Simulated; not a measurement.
# CH₃Si+ (triplet): correlated methods under varied settings

Aim: run CH₃Si+ (triplet) at one geometry under a spread of methods and options, and see what each costs and gives.

Computed with an electronic-structure code, Gaussian basis. Level: the settings change from run to run.

21 further runs of the same task are left out: 1 for a known fault of the program, 8 that didn't finish, 12 set aside as unsound or not needed.

## (1) The geometry

The geometry is a PBE0/def2-TZVP stationary point (not a proven minimum) of the parent state, kept for this charge and spin.

5 atoms, charge 1, spin multiplicity 3.

Atoms are counted from 1 here; the program's logs count them from 0.

Bond lengths: Si1–C2 1.889 Å, C2–H3 1.094 Å, C2–H4 1.094 Å, C2–H5 1.104 Å. Angles: Si1–C2–H3 114.9°, Si1–C2–H4 114.9°, Si1–C2–H5 103.3°, H3–C2–H4 109.8°, H3–C2–H5 106.5°, H4–C2–H5 106.5°.

## (2) CCSD(T)/6-31G*

File in.yaml:

```yaml
crystal:
  periodic: [false, false, false]
  atoms:
    - {symbol: Si, position_ang: [-0.001312, 0.000000, 0.686035]}
    - {symbol: C, position_ang: [-0.011727, 0.000000, -1.202731]}
    - {symbol: H, position_ang: [-0.442590, -0.894419, -1.661140]}
    - {symbol: H, position_ang: [-0.442590, 0.894419, -1.661140]}
    - {symbol: H, position_ang: [1.061461, 0.000000, -1.461718]}
basis:
  gaussian: {orbitals: "6-31G*", fitting: {mean_field: def2-universal-jkfit}}
total_charge: 1
magnetization: {spin_polarized: true, initial_magnetization: 2}
hamiltonian: {xc: {name: PBE}}
correlation: {method: ccsd_t, electrons: valence}
scf: {omitted_lower_state_checks: [cluster_reference]}
```

Run with:

```
> dft run in.yaml --threads 1 --pin off --events-out ev --progress --plain --max-ram 2393MiB
```

Standard output (excerpt; [...] marks lines left out):

```text
Functional definition: PBE
  name "PBE"
  cite "Perdew, Burke & Ernzerhof, Phys. Rev. Lett. 77, 3865 (1996) doi:10.1103/PhysRevLett.77.3865"
  parent pbe
[...]
257 factors; integrals over basis functions are off by at most 5.5e-2 eV
[...]
mean field -8945.61284672 eV, -328.7452085628 hartree, gradient 3.1e-6 eV, S^2 2.002338; 5 other end points of the search recorded, 0 dependent functions left out
6 core orbitals not correlated: weight in the atoms' cores, before any rotation towards them, 1.000 or more for the frozen orbitals, at most 0.000 for the correlated occupied ones
reference -8928.93933341 eV, -328.1324682504 hartree; 6, 4 occupied and 28, 30 virtual orbitals, 257 factors
second order -4.81172731 eV of doubles, -0.24784017 eV of singles
cycle   1  -5.38405089 eV  change   -3.3e-1 eV  update   6.0e-2
[...]
cycle  10  -5.61179972 eV  change   -1.7e-6 eV  update   7.6e-6
perturbative correction -0.16866049 eV, -0.0061981588 hartree
Total energy: -8934.71979363 eV, -328.3448962452 hartree
Checks for a lower state left out: cluster_reference
```

Run time: 3 s. Hardware: 1 thread of Arm Neoverse V2, shared host.

From the report: ⟨S²⟩ of the determinant 2.002 (pure triplet: 2.00); correlation -5.7805 eV; T1 0.018; largest double amplitude 0.06. The orbitals are Kohn-Sham ones, so correlation energy and T1 don't compare with those on Hartree-Fock orbitals.

## (3) CISD/6-31G*

File in.yaml:

```yaml
crystal:
  periodic: [false, false, false]
  atoms:
    - {symbol: Si, position_ang: [-0.001312, 0.000000, 0.686035]}
    - {symbol: C, position_ang: [-0.011727, 0.000000, -1.202731]}
    - {symbol: H, position_ang: [-0.442590, -0.894419, -1.661140]}
    - {symbol: H, position_ang: [-0.442590, 0.894419, -1.661140]}
    - {symbol: H, position_ang: [1.061461, 0.000000, -1.461718]}
basis:
  gaussian: {orbitals: "6-31G*"}
total_charge: 1
magnetization: {spin_polarized: false, initial_magnetization: 2}
correlation: {active_space: {ras: {orbitals: [4, 2, 28], electrons: 10, max_holes: 2, max_particles: 2}, fixed_orbitals: true}}
```

Same command.

Standard output:

```text
Functional definition: HF
  name "HF"
  cite "Fock, Z. Phys. 61, 126 (1930) doi:10.1007/BF01340294"
  parent pbe
  exchange = exact_x
  correlation = 0
403 factors; integrals over basis functions are off by at most 1.3e-3 eV
mean field evaluation 1: about -8925.8775 eV, gradient 3.2e1 eV
mean field evaluation 2: about -8925.9055 eV, gradient 3.1e1 eV
mean field evaluation 4: about -8929.1990 eV, gradient 2.2e0 eV
mean field evaluation 8: about -8929.2837 eV, gradient 5.2e-1 eV
mean field evaluation 16: about -8928.6928 eV, gradient 5.8e0 eV
mean field evaluation 32: about -8929.2919 eV, gradient 3.7e-1 eV
mean field evaluation 64: about -8929.2179 eV, gradient 1.0e-4 eV
mean field -8929.29493332 eV, -328.1455363061 hartree, gradient 7.6e-6 eV, S^2 2.000000; 6 other end points of the search recorded, 0 dependent functions left out
reference -8929.29493332 eV, -328.1455363061 hartree; 12, 10 occupied and 28, 30 virtual orbitals, 403 factors
state -8934.35314012 eV, -328.3314219772 hartree
Total energy: -8934.35314012 eV, -328.3314219772 hartree
```

Run time: 1.3 s. Hardware: 1 thread of Arm Neoverse V2, shared host.

From the report: 56,648 determinants.

## (4) CCSDT(Q)/B on ROHF/6-31G

in.yaml, as its differences from that of step 3:

```diff
@@ -9,5 +9,6 @@
 basis:
-  gaussian: {orbitals: "6-31G*"}
+  gaussian: {orbitals: 6-31G, point_charges: [{charge: -1.00, position_ang: [4.348, 0.449, -0.776]}]}
 total_charge: 1
 magnetization: {spin_polarized: false, initial_magnetization: 2}
-correlation: {active_space: {ras: {orbitals: [4, 2, 28], electrons: 10, max_holes: 2, max_particles: 2}, fixed_orbitals: true}}
+correlation: {method: ccsdt_q_b, electrons: outside_noble_gas}
+output: {forces: true}
```

Launched as before.

Standard output (excerpt; [...] marks lines left out):

```text
Functional definition: HF
  name "HF"
  cite "Fock, Z. Phys. 61, 126 (1930) doi:10.1007/BF01340294"
  parent pbe
[...]
620 factors; integrals over basis functions are off by at most 2.4e-7 eV
[...]
mean field -8931.91684184 eV, -328.2418896670 hartree, gradient 4.3e-6 eV, S^2 2.000000; 5 other end points of the search recorded, 0 dependent functions left out
[...]
determinant -8931.91684184 eV, -328.2418896670 hartree, with singles and doubles -8935.57886763 eV, -328.3764666324 hartree
determinant -8931.68613884 eV, -328.2334114879 hartree, with singles and doubles -8935.33767735 eV, -328.3676030532 hartree
determinant -8931.91684184 eV, -328.2418896670 hartree, with singles and doubles -8935.57895385 eV, -328.3764698010 hartree
determinant -8931.68613884 eV, -328.2334114879 hartree, with singles and doubles -8935.33778234 eV, -328.3676069114 hartree
[...]
reference -8931.91684184 eV, -328.2418896670 hartree; 6, 4 occupied and 16, 18 virtual orbitals, 620 factors
second order -3.00609696 eV of doubles, -0.03054660 eV of singles
cycle   1  -3.41865163 eV  change   -3.8e-1 eV  update   6.3e-2
[...]
cycle  23  -3.75419996 eV  change    4.8e-8 eV  update   1.1e-7
perturbative correction -0.00443035 eV, -0.0001628123 hartree
[...]
Total energy: -8935.67547214 eV, -328.3800167829 hartree
Atom 0 at    -0.001312     0.000000     0.686035 Å, force     0.424882     0.054045     1.165160 eV/Å
Atom 1 at    -0.011727     0.000000    -1.202731 Å, force     0.201151     0.017435    -2.197398 eV/Å
Atom 2 at    -0.442590    -0.894419    -1.661140 Å, force    -0.254120    -0.390645     0.336550 eV/Å
Atom 3 at    -0.442590     0.894419    -1.661140 Å, force    -0.252356     0.374062     0.340203 eV/Å
Atom 4 at     1.061461     0.000000    -1.461718 Å, force     0.660363     0.035593     0.225018 eV/Å
Dipole moment:     0.186645     0.012338     0.181537 e Å
```

Wall time 22 s (1 thread of Arm Neoverse V2, shared host); peak memory 0.33 GiB.

From the report: correlation -3.7586 eV; T1 0.020; largest double amplitude 0.06.

## (5) The runs in one table

```csv
level,correlated,functions,energy (eV),time
CCSD(T)/6-31G* (on PBE orbitals),valence,40,-8934.7198,3 s
CISD/6-31G*,outside noble gas,40,-8934.3531,1.3 s
CCSDT(Q)/B on ROHF/6-31G (beside a point charge),outside noble gas,28,-8935.6755,22 s
```

## (6) What came out

```
quantity                                                   value
    runs                                                       3
quickest                                      CISD/6-31G*, 1.3 s
 slowest  CCSDT(Q)/B on ROHF/6-31G (beside a point charge), 22 s
```

What this shows: Total energies in different bases, with other cores or another treatment of relativity can't be set against each other. CCSDT(Q)/B on ROHF/6-31G (beside a point charge) took 17 times as long as CISD/6-31G*; the jobs differ in more than the method.
